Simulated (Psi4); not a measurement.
# NO2 (nitrogen dioxide) at U-wB97M-V/cc-pVTZ, part 2 of 2

Psi4 1.11. Earlier steps stand in the parts before.

## (3) The quartet

The input, run_ase.py:

```python
import numpy as np
from ase.calculators.psi4 import Psi4
from ase import Atoms

a = Atoms(['O', 'N', 'O'], positions=[
    [0.209760, -1.082190, 0.000620],
    [-0.265470, -0.009110, -0.145890],
    [0.055690, 1.091300, 0.145270],
])
calc = Psi4(atoms=a, method='wb97m-v', basis='cc-pVTZ', memory='2200MB', num_threads=1, charge=0, multiplicity=4, label='psi4-calc', reference='uks')
calc.psi4.set_options({'puream': True, 'e_convergence': 1e-09, 'd_convergence': 1e-08, 'scf_type': 'pk', 'dft_radial_points': 99, 'dft_spherical_points': 590, 'maxiter': 100})
a.calc = calc

print(f'energy: {a.get_potential_energy():.6f} eV')
```

Run with:

```
$ python run_ase.py
```

psi4-calc.dat:

```text
=> Loading Basis Set <=

    Name: CC-PVTZ
    Role: ORBITAL
    Keyword: BASIS

         ---------------------------------------------------------
                                   SCF
                              UKS Reference
                        1 Threads,   2098 MiB Core
         ---------------------------------------------------------

  ==> Geometry <==

    Molecular point group: c1
    Full point group: C1

    Geometry (in Angstrom), charge = 0, multiplicity = 4:

       Center              X                  Y                   Z               Mass
    ------------   -----------------  -----------------  -----------------  -----------------
         O            0.198270096286    -1.082584531911    -0.005698140558    15.994914619570
         N           -0.276959903714    -0.009504531911    -0.152208140558    14.003074004430
         O            0.044200096286     1.090905468089     0.138951859442    15.994914619570

  Running in c1 symmetry.

  Rotational constants: A =      8.37623  B =      0.44202  C =      0.41986 [cm^-1]
  Rotational constants: A = 251113.09708  B =  13251.45142  C =  12587.21347 [MHz]
  Nuclear repulsion =   65.620562169471697

  Charge       = 0
  Multiplicity = 4
  Electrons    = 23
  Nalpha       = 13
  Nbeta        = 10

  ==> Algorithm <==

  SCF Algorithm Type is PK.
  DIIS enabled.
  MOM disabled.
  Fractional occupation disabled.
  Guess Type is SAD.
  Energy threshold   = 1.00e-09
  Density threshold  = 1.00e-08
  Integral threshold = 1.00e-12

  ==> Primary Basis <==

  Basis Set: CC-PVTZ
    Blend: CC-PVTZ
    Number of shells: 30
    Number of basis functions: 90
    Number of Cartesian functions: 105
    Spherical Harmonics?: true
    Max angular momentum: 3

  ==> DFT Potential <==

   => LibXC <=

    Version 7.1.2

   => Composite Functional: WB97M-V <=

    wB97M-V Hyb-GGA Exchange-Correlation Functional

    Deriv               =              1
    GGA                 =           TRUE
    Meta                =           TRUE

    Exchange Hybrid     =           TRUE
    MP2 Hybrid          =          FALSE

   => Exchange-Correlation Functionals <=

    1.0000   wB97M-V exchange-correlation functional

   => Exact (HF) Exchange <=

    0.8500            HF,LR [omega = 0.3000]
    0.1500               HF

   => LibXC Density Thresholds  <==

    XC_HYB_MGGA_XC_WB97M_V:  1.00E-13

   => VV10 Non-Local Parameters <=

    VV10 B              =     6.0000E+00
    VV10 C              =     1.0000E-02

   => Molecular Quadrature <=

    Radial Scheme          =       TREUTLER
    Pruning Scheme         =           NONE
    Nuclear Scheme         =       TREUTLER

    Blocking Scheme        =         OCTREE
    BS radius alpha        =              1
    Pruning alpha          =              1
    Radial Points          =             99
    Spherical Points       =            590
    Total Points           =         165702
    Total Blocks           =           1275
    Max Points             =            256
    Max Functions          =             90
    Weights Tolerance      =       1.00E-15

  ==> Integral Setup <==

  Using in-core PK algorithm.
   Calculation information:
      Number of atoms:                   3
      Number of AO shells:              30
      Number of primitives:             78
      Number of atomic orbitals:       105
      Number of basis functions:        90

      Integral cutoff                 1.00e-12
      Number of threads:                 1

  Performing in-core PK
  Using 25159680 doubles for integral storage.
  We computed 108255 shell quartets total.
  Whereas there are 108345 unique shell quartets.

  Computing range-separated integrals for PK
  We computed 108255 wK shell quartets total.
  Whereas there are 108345 wK unique shell quartets.

  ==> DiskJK: Disk-Based J/K Matrices <==

    J tasked:                  Yes
    K tasked:                  Yes
    wK tasked:                 Yes
    Omega:               3.000E-01
    Memory [MiB]:              610
    Schwarz Cutoff:          1E-12

  Cached 100.0% of DFT collocation blocks in 0.941 [GiB].

  Minimum eigenvalue in the overlap matrix is 2.3291767541E-03.
  Reciprocal condition number of the overlap matrix is 5.2138242155E-04.
    Using symmetric orthogonalization.

  ==> Pre-Iterations <==

  SCF Guess: Superposition of Atomic Densities via on-the-fly atomic UHF (no occupation information).

   -------------------------
    Irrep   Nso     Nmo
   -------------------------
     A         90      90
   -------------------------
    Total      90      90
   -------------------------

  ==> Iterations <==

                        Total Energy        Delta E     RMS |[F,P]|

   @UKS iter SAD:  -204.71045310894800   -2.04710e+02   0.00000e+00
   @UKS iter   1:  -204.89727653293772   -1.86823e-01   3.24057e-03 ADIIS/DIIS
   @UKS iter   2:  -204.91887973071616   -2.16032e-02   2.23777e-03 ADIIS/DIIS
   @UKS iter   3:  -204.92994773636931   -1.10680e-02   6.64117e-04 ADIIS/DIIS
   @UKS iter   4:  -204.93147379828008   -1.52606e-03   1.69595e-04 ADIIS/DIIS
   @UKS iter   5:  -204.93173874623645   -2.64948e-04   5.57231e-05 DIIS
   @UKS iter   6:  -204.93179321081911   -5.44646e-05   2.91320e-05 DIIS
   @UKS iter   7:  -204.93180947390800   -1.62631e-05   8.61231e-06 DIIS
   @UKS iter   8:  -204.93181057362170   -1.09971e-06   2.58373e-06 DIIS
   @UKS iter   9:  -204.93181068784097   -1.14219e-07   9.20312e-07 DIIS
   @UKS iter  10:  -204.93181070460679   -1.67658e-08   2.80478e-07 DIIS
   @UKS iter  11:  -204.93181070526938   -6.62595e-10   2.27043e-07 DIIS
   @UKS iter  12:  -204.93181070549639   -2.27004e-10   2.19896e-08 DIIS
   @UKS iter  13:  -204.93181070550261   -6.22435e-12   3.21768e-09 DIIS
  Energy and wave function converged.

  ==> Post-Iterations <==

   Electrons on quadrature grid:
      Nalpha   =   12.9999999941 ; deviation = -5.936e-09
      Nbeta    =    9.9999999794 ; deviation = -2.056e-08
      Ntotal   =   22.9999999735 ; deviation = -2.649e-08

   @Spin Contamination Metric:   9.507837012E-03
   @S^2 Expected:                3.750000000E+00
   @S^2 Observed:                3.759507837E+00
   @S   Expected:                1.500000000E+00
   @S   Observed:                1.500000000E+00

    Orbital Energies [Eh]
    ---------------------

    Alpha Occupied:

       1A    -19.470279     2A    -19.470278     3A    -14.649235
       4A     -1.432068     5A     -1.294164     6A     -0.813087
       7A     -0.714655     8A     -0.704889     9A     -0.700511
      10A     -0.551328    11A     -0.537221    12A     -0.389327
      13A     -0.274538

    Alpha Virtual:

      14A      0.287399    15A      0.371915    16A      0.481090
      17A      0.502931    18A      0.508968    19A      0.585552
      20A      0.620456    21A      0.673590    22A      0.683295
      23A      0.703452    24A      0.731564    25A      0.736972
      26A      1.007477    27A      1.019673    28A      1.181414
      29A      1.355242    30A      1.372254    31A      1.412378
      32A      1.522255    33A      1.569327    34A      1.647588
      35A      1.660781    36A      1.818902    37A      2.047302
      38A      2.129128    39A      2.242627    40A      2.276802
      41A      2.277468    42A      2.432206    43A      2.951113
      44A      3.009486    45A      3.321464    46A      3.651995
      47A      3.666125    48A      3.685679    49A      3.775398
      50A      3.803548    51A      3.809275    52A      3.923046
      53A      4.018753    54A      4.043313    55A      4.271764
      56A      4.359996    57A      4.399576    58A      4.461630
      59A      4.550314    60A      4.595209    61A      4.681548
      62A      4.739318    63A      5.113068    64A      5.113969
      65A      5.142294    66A      5.148682    67A      5.152466
      68A      5.486283    69A      5.546315    70A      5.585579
      71A      5.619120    72A      6.009707    73A      6.201643
      74A      6.207362    75A      6.254529    76A      6.261800
      77A      6.409135    78A      6.486576    79A      6.593661
      80A      6.593874    81A      6.629601    82A      6.920062
      83A      6.936856    84A      6.955404    85A      7.125949
      86A      7.317677    87A      7.633801    88A      7.789568
      89A     12.259381    90A     13.889819

    Beta Occupied:

       1A    -19.441420     2A    -19.441415     3A    -14.624297
       4A     -1.373525     5A     -1.225171     6A     -0.737228
       7A     -0.648440     8A     -0.626259     9A     -0.586477
      10A     -0.457474

    Beta Virtual:

      11A     -0.147453    12A      0.009719    13A      0.100069
      14A      0.330517    15A      0.392203    16A      0.512873
      17A      0.528851    18A      0.540429    19A      0.606633
      20A      0.646874    21A      0.693417    22A      0.728626
      23A      0.731160    24A      0.759926    25A      0.768038
      26A      1.045858    27A      1.056648    28A      1.221683
      29A      1.383686    30A      1.399505    31A      1.458215
      32A      1.567533    33A      1.619934    34A      1.701730
      35A      1.707458    36A      1.875398    37A      2.085257
      38A      2.168788    39A      2.276876    40A      2.312235
      41A      2.323292    42A      2.485978    43A      3.048065
      44A      3.081112    45A      3.359041    46A      3.711942
      47A      3.752219    48A      3.772160    49A      3.859513
      50A      3.871821    51A      3.873552    52A      4.005224
      53A      4.069361    54A      4.093457    55A      4.345044
      56A      4.417777    57A      4.469162    58A      4.547093
      59A      4.635653    60A      4.658387    61A      4.737183
      62A      4.804345    63A      5.189205    64A      5.190269
      65A      5.203577    66A      5.223653    67A      5.231874
      68A      5.552355    69A      5.605993    70A      5.649743
      71A      5.689346    72A      6.091237    73A      6.311297
      74A      6.322239    75A      6.365719    76A      6.377947
      77A      6.473911    78A      6.565723    79A      6.653405
      80A      6.669248    81A      6.690247    82A      6.983747
      83A      7.000717    84A      7.011640    85A      7.177726
      86A      7.374058    87A      7.698109    88A      7.857501
      89A     12.320462    90A     13.952517

    Final Occupation by Irrep:
              A
    DOCC [    10 ]
    SOCC [     3 ]
    NA   [    13 ]
    NB   [    10 ]

  @UKS Final Energy:  -204.93181070550261

   => Energetics <=

    Nuclear Repulsion Energy =             65.6205621694716967
    One-Electron Energy =                -409.9498815957041984
    Two-Electron Energy =                 156.8202670532119214
    DFT Exchange-Correlation Energy =     -17.5182851372954502
    Empirical Dispersion Energy =           0.0000000000000000
    VV10 Nonlocal Energy =                  0.0955268048133715
    Total Energy =                       -204.9318107055026132

  UHF NO Occupations:
  HONO-2 :   11  A 1.0000000
  HONO-1 :   12  A 1.0000000
  HONO-0 :   13  A 1.0000000
  LUNO+0 :   14  A 0.0023543
  LUNO+1 :   15  A 0.0008170
  LUNO+2 :   16  A 0.0007266
  LUNO+3 :   17  A 0.0003202

Computation Completed

Properties will be evaluated at   0.000000,   0.000000,   0.000000 [a0]

Properties computed using the SCF density matrix

 Multipole Moments:

 ------------------------------------------------------------------------------------
     Multipole            Electronic (a.u.)      Nuclear  (a.u.)        Total (a.u.)
 ------------------------------------------------------------------------------------

 L = 1.  Multiply by 2.5417464519 to convert [e a0] to [Debye]
 Dipole X            :         -0.0101980            0.0019695           -0.0082285
 Dipole Y            :         -0.0003461            0.0000676           -0.0002785
 Dipole Z            :         -0.0056041            0.0010824           -0.0045217
 Magnitude           :                                                    0.0093932

 ------------------------------------------------------------------------------------

	total time  =         54 seconds =       0.90 minutes
```

The script printed:

```text
energy: -5576.478610 eV
```

Run time: 56 s. Hardware: 1 thread of Intel Xeon Platinum 8259CL at 2.50GHz (Skylake/Cascade Lake), shared host; peak memory 1.4 GiB.

## (4) What came out

What follows sums up all 2 parts.

Level: U-wB97M-V/cc-pVTZ.

| quantity | value |
| --- | --- |
| doublet: total energy | -205.10025 Eh |
| doublet: dipole moment | 0.35 D |
| doublet: HOMO energy (highest over α and β) | -10.39 eV |
| doublet: LUMO energy (lowest over α and β) | -1.26 eV |
| doublet: ⟨S²⟩ | 0.753 |
| quartet: total energy | -204.93181 Eh |
| quartet: dipole moment | 0.02 D |
| quartet: HOMO energy (highest over α and β) | -7.47 eV |
| quartet: LUMO energy (lowest over α and β) | -4.01 eV |
| quartet: ⟨S²⟩ | 3.760 |
| vertical energy of the quartet above the doublet | 4.583 eV |

What this shows: At this shape the quartet lies 4.58 eV (106 kcal/mol) above the doublet. The measured dipole moment is 0.32 D (NIST CCCBDB); the computed value is 0.03 D (10 %) too high.
